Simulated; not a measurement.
Input:

Input:
```yaml
crystal:
  lattice:
    - [0.0, 2.1012543729, 2.1012543729]
    - [2.1012543729, 0.0, 2.1012543729]
    - [2.1012543729, 2.1012543729, 0.0]
  atoms:
    - { symbol: Co, position: [0.0, 0.0, 0.0], spin: 2.66 }
    - { symbol: O, position: [0.5, 0.5, 0.5], spin: 0.35 }
kpoints:
  mp_grid: { grid: [10, 10, 10] }
  band_path:
    path:
      - [[0.0, 0.0, 0.0], [0.5, 0.0, 0.5], [0.625, 0.25, 0.625]]  # Γ-X-U
      - [[0.375, 0.375, 0.75], [0.0, 0.0, 0.0], [0.5, 0.5, 0.5], [0.5, 0.25, 0.75], [0.5, 0.0, 0.5]]  # K-Γ-L-W-X
    npoints: 5
hamiltonian:
  xc: hse06
  pseudopotentials: { kind: paw }
magnetization: { spin_polarized: true }
scf:
  n_extra_bands: 10
  occupations: { method: gaussian, width: 0.05 }
checkpoint: { write: metal.run }
output:
  forces: true
  stress: true
  eigenvalues: true
  dos:
    e_range: [-15.0, 12.0]
    de: 0.05
    projected: { site_lists: { cell: [Co, O] } }
```

Output (shortened):

```
WARN output.stress: scf.convergence.dr2_threshold = 1e-7 eV (the SCF's general default) is looser than the 2e-10 eV advised for a printed stress (1e-10 eV for …
WARN output.stress: scf.exx.energy_threshold = 1e-6 eV is looser than the 2e-8 eV advised for a stress under a hybrid functional (1e-8 eV for each atom of the …
Pseudopotential: Co, paw, valence charge 17
Pseudopotential: O, paw, valence charge 6
Functional definition: HSE06
Crystal: 2 atoms, lattice volume = 18.555 Å³
Basis set: ecut = 420 eV, 339 PW (Γ), exchange–correlation on 40×40×40 points (8 copies of the dense FFT grid, shifted against one another)
Bands: 22, of which v1, the nominal top of the filled ones, is band 12 counted from 1 (11 counted from 0)
Symmetry: 48 space group operations
Space group: Fm-3m (ITA 225), of the structure as read, at distance tolerance 2.6e-5 Å
k-points: 47 of 1000
Starting moments: Σ|m| = 3.01 μB on 2 of 2 sites
SCF iter   1: F=—  HF=-5694.692471 eV  |F-HF|=—  |Δ(HF+E_count)|=         —  Δρ=3.80e-1 (↑1.25e-1 ↓3.80e-1)  dr2=3.13e1  dr2_m=4.68e0  M=1.164 μB ∫|m|=1.164 μB  β_m=0.30  ethr=1.00e-1  ⟨swp⟩=5.9  Hψ=6927  notcnv=0
preconditioner: auto → none
iter 2 solved again at ethr=6.98e-3 eV; its pass at ethr=1.00e-1 eV (dr2=1.61e0 eV) is discarded
SCF iter   2: F=—  HF=-5692.163413 eV  |F-HF|=—  |Δ(HF+E_count)|=    2.53e0  Δρ=1.23e-1 (↑4.78e-2 ↓1.23e-1)  dr2=1.66e0  dr2_m=6.31e-1  M=2.676 μB ∫|m|=2.677 μB  β_m=0.30  ethr=6.98e-3  ⟨swp⟩=2.7  Hψ=8382  notcnv=0  defer=17
SCF iter   3: F=—  HF=-5691.929970 eV  |F-HF|=—  |Δ(HF+E_count)|=   2.33e-1  Δρ=5.46e-2 (↑2.07e-2 ↓5.46e-2)  dr2=2.11e-1  dr2_m=1.20e-1  M=2.501 μB ∫|m|=2.503 μB  β_m=0.30  ethr=6.98e-3  ⟨swp⟩=2.3  Hψ=4168  notcnv=0  defer=4
SCF iter   4: F=—  HF=-5691.988051 eV  |F-HF|=—  |Δ(HF+E_count)|=   5.81e-2  Δρ=1.98e-2 (↑1.46e-2 ↓1.98e-2)  dr2=4.70e-2  dr2_m=2.95e-2  M=2.403 μB ∫|m|=2.406 μB  β_m=0.30  ethr=9.18e-4  ⟨swp⟩=3.2  Hψ=5127  notcnv=0  defer=6
Mixer restart at iter 4: flushing history
spin-set hold released at iteration 4 (site moments contracting)
SCF iter   5: F=—  HF=-5692.026492 eV  |F-HF|=—  |Δ(HF+E_count)|=   3.84e-2  Δρ=4.62e-2 (↑2.25e-2 ↓4.62e-2)  dr2=1.03e-1  dr2_m=1.89e-1  M=2.661 μB ∫|m|=2.664 μB  β_m=0.46  ethr=2.04e-4  ⟨swp⟩=3.3  Hψ=4735  notcnv=0  defer=4  recentre
SCF iter   6: F=—  HF=-5692.050454 eV  |F-HF|=—  |Δ(HF+E_count)|=   2.40e-2  Δρ=4.37e-2 (↑2.27e-2 ↓4.37e-2)  dr2=9.42e-2  dr2_m=1.76e-1  M=2.700 μB ∫|m|=2.704 μB  β_m=0.13  ethr=2.04e-4  ⟨swp⟩=2.0  Hψ=3685  notcnv=0
SCF iter   7: F=—  HF=-5692.046318 eV  |F-HF|=—  |Δ(HF+E_count)|=   4.14e-3  Δρ=2.11e-2 (↑1.55e-2 ↓2.11e-2)  dr2=2.61e-3  dr2_m=5.49e-2  M=2.619 μB ∫|m|=2.624 μB  β_m=0.19  ethr=2.04e-4  ⟨swp⟩=2.7  Hψ=4231  notcnv=0  defer=2
SCF iter   8: F=—  HF=-5692.087263 eV  |F-HF|=—  |Δ(HF+E_count)|=   4.09e-2  Δρ=1.25e-2 (↑1.25e-2 ↓1.00e-2)  dr2=2.73e-3  dr2_m=2.02e-2  M=2.723 μB ∫|m|=2.732 μB  β_m=0.63  ethr=1.14e-5  ⟨swp⟩=3.6  Hψ=5499  notcnv=0  defer=2
SCF iter  17: F=-5692.092256 eV  HF=-5692.092256 eV  |F-HF|=4.26e-10  |Δ(HF+E_count)|=   1.08e-9  Δρ=1.59e-6 (↑3.55e-7 ↓1.59e-6)  dr2=5.41e-10  dr2_m=7.61e-11  M=2.872 μB ∫|m|=2.887 μB  ethr=1.23e-11  ⟨swp⟩=3.0  Hψ=3640  notcnv=0
SCF 1 converged in 17 iterations: F = -5692.092256 eV  dr2 = 5.41e-10
Crystal: 2 atoms, lattice volume = 18.555 Å³
Starting moments: Σ|m| = 3.01 μB on 2 of 2 sites; this step starts from the density that it was given
Exchange kernel: α = 0.2500, screened, ω = 0.2079 Å⁻¹, Wigner–Seitz truncation, v(0) = 1046.9256 eV·Å³, q-mesh 10×10×10, nearest image of the exchange …
Frozen-core exchange: fock
iter 1 solved again at ethr=3.62e-4 eV; its pass at ethr=1.00e-1 eV (dr2=8.34e-2 eV) is discarded
SCF iter   1: F=—  HF=-5690.554683 eV  |F-HF|=—  |Δ(HF+E_count)|=         —  Δρ=3.55e-2 (↑2.47e-2 ↓3.55e-2)  dr2=9.27e-2  dr2_m=1.42e-1  M=3.000 μB ∫|m|=3.057 μB  β_m=0.30  ethr=3.62e-4  ⟨swp⟩=3.5  Hψ=8661  notcnv=0
preconditioner: auto → none
SCF iter   2: F=—  HF=-5690.585591 eV  |F-HF|=—  |Δ(HF+E_count)|=   3.09e-2  Δρ=2.35e-2 (↑2.35e-2 ↓1.83e-2)  dr2=1.10e-2  dr2_m=7.04e-2  M=3.000 μB ∫|m|=3.059 μB  β_m=0.47  ethr=3.54e-4  ⟨swp⟩=3.1  Hψ=4401  notcnv=0  defer=4
SCF iter   3: F=—  HF=-5690.605549 eV  |F-HF|=—  |Δ(HF+E_count)|=   2.00e-2  Δρ=1.67e-2 (↑6.26e-3 ↓1.67e-2)  dr2=2.85e-2  dr2_m=1.99e-2  M=3.000 μB ∫|m|=3.072 μB  β_m=0.47  ethr=3.12e-5  ⟨swp⟩=3.1  Hψ=5082  notcnv=0  defer=1
SCF iter   4: F=—  HF=-5690.601282 eV  |F-HF|=—  |Δ(HF+E_count)|=   4.27e-3  Δρ=1.13e-3 (↑6.22e-4 ↓1.13e-3)  dr2=8.74e-5  dr2_m=9.36e-5  M=3.000 μB ∫|m|=3.079 μB  β_m=0.49  ethr=3.12e-5  ⟨swp⟩=3.4  Hψ=4841  notcnv=0  defer=1
SCF iter   5: F=—  HF=-5690.601346 eV  |F-HF|=—  |Δ(HF+E_count)|=   6.37e-5  Δρ=5.48e-4 (↑3.45e-4 ↓5.48e-4)  dr2=2.47e-5  dr2_m=2.48e-5  M=3.000 μB ∫|m|=3.079 μB  β_m=0.72  ethr=2.79e-7  ⟨swp⟩=3.4  Hψ=4123  notcnv=0  defer=1
SCF iter   6: F=-5690.601371 eV  HF=-5690.601373 eV  |F-HF|=1.84e-6  |Δ(HF+E_count)|=   2.73e-5  Δρ=1.46e-4 (↑1.46e-4 ↓8.61e-5)  dr2=2.94e-6  dr2_m=1.64e-6  M=3.000 μB ∫|m|=3.080 μB  ethr=7.33e-8  ⟨swp⟩=3.6  Hψ=4439  notcnv=0  defer=2
SCF 2 stopped early in 6 iterations: F = -5690.601371 eV  dr2 = 2.94e-6
hybrid outer 1: dexx = +6.496e-2 eV, tail = 2.06e-4 eV
Crystal: 2 atoms, lattice volume = 18.555 Å³
Exchange kernel: α = 0.2500, screened, ω = 0.2079 Å⁻¹, Wigner–Seitz truncation, v(0) = 1046.9256 eV·Å³, q-mesh 10×10×10, nearest image of the exchange …
Frozen-core exchange: fock
SCF iter   1: F=—  HF=-5690.600783 eV  |F-HF|=—  |Δ(HF+E_count)|=         —  Δρ=1.81e-4 (↑1.81e-4 ↓8.68e-5)  dr2=2.52e-6  dr2_m=2.23e-6  M=3.000 μB ∫|m|=3.079 μB  β_m=0.30  ethr=4.49e-6  ⟨swp⟩=3.3  Hψ=4496  notcnv=0
preconditioner: auto → none
SCF iter   2: F=—  HF=-5690.600789 eV  |F-HF|=—  |Δ(HF+E_count)|=   5.63e-6  Δρ=1.04e-4 (↑1.04e-4 ↓8.45e-5)  dr2=3.53e-7  dr2_m=1.30e-6  M=3.000 μB ∫|m|=3.079 μB  β_m=0.46  ethr=1.01e-8  ⟨swp⟩=4.0  Hψ=4877  notcnv=0  defer=2
SCF iter   3: F=—  HF=-5690.600789 eV  |F-HF|=—  |Δ(HF+E_count)|=   8.66e-7  Δρ=4.66e-5 (↑3.91e-5 ↓4.66e-5)  dr2=4.22e-8  dr2_m=2.87e-7  M=3.000 μB ∫|m|=3.079 μB  β_m=0.59  ethr=1.47e-9  ⟨swp⟩=3.0  Hψ=3632  notcnv=0  defer=6
SCF iter   4: F=—  HF=-5690.600790 eV  |F-HF|=—  |Δ(HF+E_count)|=   2.13e-7  Δρ=2.07e-5 (↑1.62e-5 ↓2.07e-5)  dr2=1.57e-7  dr2_m=4.58e-9  M=3.000 μB ∫|m|=3.079 μB  β_m=0.55  ethr=1.69e-10  ⟨swp⟩=3.7  Hψ=5362  notcnv=0  defer=3
SCF iter   5: F=-5690.600790 eV  HF=-5690.600790 eV  |F-HF|=2.18e-9  |Δ(HF+E_count)|=   5.21e-8  Δρ=4.76e-6 (↑4.76e-6 ↓2.94e-6)  dr2=3.81e-9  dr2_m=8.31e-10  M=3.000 μB ∫|m|=3.079 μB  ethr=1.69e-10  ⟨swp⟩=3.1  Hψ=3926  notcnv=0  defer=3
SCF 3 converged in 5 iterations: F = -5690.600790 eV  dr2 = 3.81e-9
  Residual-converged pass: ⟨swp⟩=2.6  Hψ=3305  notcnv=0  max |occ|·‖R‖ = 2.4e-6 eV (tolerance 2.4e-6 eV)  dr2=3.90e-9  dr2_m=8.19e-10  dr2_onsite=9.03e-10  max |Δocc| = 7.3e-12
hybrid outer 2: dexx = +2.707e-6 eV, tail = 1.87e-7 eV, Δε = 9.66e-3 eV (about 3.25e-4 eV left of the loop's levels)
Crystal: 2 atoms, lattice volume = 18.555 Å³
Exchange kernel: α = 0.2500, screened, ω = 0.2079 Å⁻¹, Wigner–Seitz truncation, v(0) = 1046.9256 eV·Å³, q-mesh 10×10×10, nearest image of the exchange …
Frozen-core exchange: fock
SCF iter   1: F=—  HF=-5690.600790 eV  |F-HF|=—  |Δ(HF+E_count)|=         —  Δρ=1.13e-5 (↑1.13e-5 ↓5.20e-6)  dr2=5.91e-9  dr2_m=9.46e-9  M=3.000 μB ∫|m|=3.079 μB  β_m=0.30  ethr=4.05e-9  ⟨swp⟩=3.7  Hψ=4372  notcnv=0
preconditioner: auto → none
SCF iter   2: F=—  HF=-5690.600790 eV  |F-HF|=—  |Δ(HF+E_count)|=   6.16e-9  Δρ=8.25e-6 (↑8.25e-6 ↓7.80e-6)  dr2=2.69e-9  dr2_m=9.96e-9  M=3.000 μB ∫|m|=3.079 μB  β_m=0.65  ethr=2.25e-11  ⟨swp⟩=4.0  Hψ=4289  notcnv=0  defer=3
SCF iter   3: F=-5690.600790 eV  HF=-5690.600790 eV  |F-HF|=6.91e-11  |Δ(HF+E_count)|=   1.19e-9  Δρ=4.06e-6 (↑4.06e-6 ↓2.77e-6)  dr2=4.31e-10  dr2_m=1.79e-9  M=3.000 μB ∫|m|=3.079 μB  ethr=1.11e-11  ⟨swp⟩=2.4  Hψ=3250  notcnv=0  defer=3
SCF 4 converged in 3 iterations: F = -5690.600790 eV  dr2 = 4.31e-10
  Residual-converged pass: ⟨swp⟩=2.1  Hψ=3107  notcnv=0  max |occ|·‖R‖ = 2.3e-6 eV (tolerance 2.4e-6 eV)  dr2=4.39e-10  dr2_m=1.83e-9  dr2_onsite=1.16e-9  max |Δocc| = 5.0e-12
hybrid outer 3: dexx = +6.805e-9 eV, tail = 6.76e-9 eV, Δε = 3.82e-4 eV (about 1.07e-4 eV left of the loop's levels), ΔF = 0.0 eV/Å (tail inf)
the last iteration of the SCF fills more bands at one k-point than at another: 13 at every k-point of σ=↑ …
NSCF: frozen V_eff on 32 k-points
Stability not checked (fock_operator)
hybrid SCF converged: 3 outer / 14 inner (+17 warm-up), last move |dexx| = 6.81e-9 eV, tail = 6.76e-9 eV
Magnetization: 3.0000 μB (13.0000 up, 10.0000 down)
Absolute magnetization: 3.0789 μB (∫|ρ↑−ρ↓|, with the PAW one-centre terms)
Spin contamination: 0.0160 ħ² per cell (⟨S²⟩ above its minimum at these occupations)
Per-site moments (μB) at R_I (Å): [(2.670817549769586, 0.8667674288212501), (0.2792655420663701, 0.8667674288212501)]
Free energy (F): -5690.600790 eV
Frozen-core exchange: fock
Harris-Foulkes:  -5690.600790 eV  (|F-HF|=6.91e-11)
Internal energy: -5690.599405 eV  (E = F + TS)
E sigma→0 (E₀):  -5690.600097 eV
Entropy (-TS):   -0.001384 eV (-0.692 meV/atom)
Fermi energy:    14.183158 eV
--- Per-component energies (eV) ---
  E_band       = -358.783664
  E_kinetic    = 619.494900
  E_local      = -3371.494129  (includes V_loc(G=0)·N_el)
  E_nonlocal   = 515.747737
  E_hartree    = 1386.100227
  E_xc         = -182.426395
  E_vxc        = -232.647259  (∫ρ·V_xc dr)
  E_exx        = -104.677079  (= α·E_x^exact, valence–valence)
  E_paw        = -1619.416418  (= ΣΔE_a)
  E_vpaw       = -452.733682  (= ΣTr[D̂ρ^β])
  E_aug_tail   = 0.002405  (compensation charges beyond the density's cutoff)
  E_ewald      = -2933.693687
  E_core_change = -0.236968  (= ΣΔE_core)
  E_smearing   = -0.001384  (= −TS)
  E_closure    = 0.000001  (closes the sum)
  Σ components = -5690.600790   (vs F -5690.600790, Δ=9.09e-13)
  [band-id]    e_kinetic+e_local+e_nonlocal+2·e_hartree+e_vxc+2·e_exx+e_vpaw+e_augmentation_tail = -358.783732   (vs E_band -358.783664, Δ=-6.86e-5)
--- Forces (eV/Å), atoms counted from 1 ---
  atom   1  Co     0.00000000     0.00000000     0.00000000
  atom   2  O      0.00000000     0.00000000     0.00000000
  max |Σ_I F_I| component: 0.0 eV/Å
--- Stress (GPa, compression-positive) ---
       -0.004017       0.000000       0.000000
        0.000000      -0.004017       0.000000
        0.000000       0.000000      -0.004017
  P = ⅓ Tr σ = -0.0040 GPa (-0.040 kbar)
--- Band table (eV; the first three rows and the last of 94) ---
  k-point 0 ↑: bands = ["-89.2720", "-51.0824", "-51.0824", "-51.0824", "-8.5711", "8.3303", "8.3303", "8.7708", "8.7708", "8.7708", "10.2634", "10.2634", "10.2634", "16.4148", "32.2788", "33.7671", "33.7671", "33.7671", "37.9793", "37.9793", "37.9793", "40.8751"]
  k-point 1 ↑: bands = ["-89.2716", "-51.0869", "-51.0830", "-51.0830", "-8.4537", "7.9372", "7.9372", "8.3963", "8.8049", "8.8049", "10.0051", "10.7317", "10.7317", "17.1047", "30.4620", "33.4859", "33.4859", "34.7770", "36.9897", "36.9897", "39.1048", "42.6749"]
  k-point 2 ↑: bands = ["-89.2705", "-51.0984", "-51.0846", "-51.0846", "-8.1313", "7.2163", "7.2314", "7.2314", "8.9751", "8.9751", "9.9046", "11.5607", "11.5607", "18.5196", "28.1457", "32.2685", "32.2685", "35.3687", "36.8425", "36.8425", "41.8435", "45.3778"]
  k-point 46 ↓: bands = ["-84.9947", "-46.5342", "-46.5246", "-46.5141", "-6.2759", "7.1947", "7.9084", "8.5157", "13.1334", "13.9775", "14.5370", "17.7837", "18.4056", "24.6946", "26.2697", "26.6027", "29.7996", "36.2501", "39.2772", "46.6179", "47.5119", "47.7867"]
```

Cost: about 14 core-minutes (a rough figure) on shared cores.

The cell was relaxed with HSE06 under the symmetry of its start. Magnetic state: ferromagnetic, the only order run, not a proven ground state. The cell computed holds one magnetic atom, so no antiferromagnetic order was within reach. Textbook magnetic order: antiferromagnetic. Other orbital occupations within this spin state were not tried. The hybrid run found no gap: the imposed cubic symmetry keeps the three partly filled minority-spin t2g orbitals of Co equivalent, which leaves this state metallic. The measured gap is 2.50 eV (PES+BIS; temperature not stated; as given in Peitao Liu, Cesare Franchini, Martijn Marsman et al., Journal of Physics Condensed Matter (2019), arXiv:1902.05025); it belongs to the real insulator, so this symmetry-held ferromagnetic state is no test of the HSE06 gap.

Potentials: the later of the program's two PAW sets.

The program is a plane-wave DFT code.
